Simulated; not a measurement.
For rock-salt MgSe, PBEsol (plane waves, PAW) gives:

| Item | Result |
|---|---|
| lattice constant a | 5.450 Å |
| bulk modulus | 64.7 GPa |
| cohesive energy | 3.62 eV/atom |
| formation enthalpy | -1.263 eV/atom |

### Question
What does PBE0-D3(BJ) (plane waves, PAW) give for the same quantities?

### Answer

- lattice constant a: 5.381 Å (shrinks by 1.3 %)
- bulk modulus: 73.3 GPa (goes up by 13 %)
- cohesive energy: 3.77 eV/atom (increases by 0.15 eV/atom)
- formation enthalpy: -1.501 eV/atom (moves by -0.238 eV/atom)

For comparison: lattice constant a 5.46 Å (measured, room temperature, no zero-point or thermal correction; as tabulated in Lucero et al. (2012), arXiv:1111.4515); formation enthalpy -1.52 eV/atom (measured, 298 K, no zero-point or thermal correction; as tabulated in Zhang et al. (2018), doi:10.1038/s41524-018-0065-z).

Changes are worked out from the printed values.

Unless a cell is named, each level is at its own relaxed cell (PBEsol 20.23, PBE0-D3(BJ) 19.48 Å³/atom).

The program's density-functional and Hartree–Fock values are scalar-relativistic unless marked +SOC, with PAW data made under PBE.

The program is a code for electronic structure.
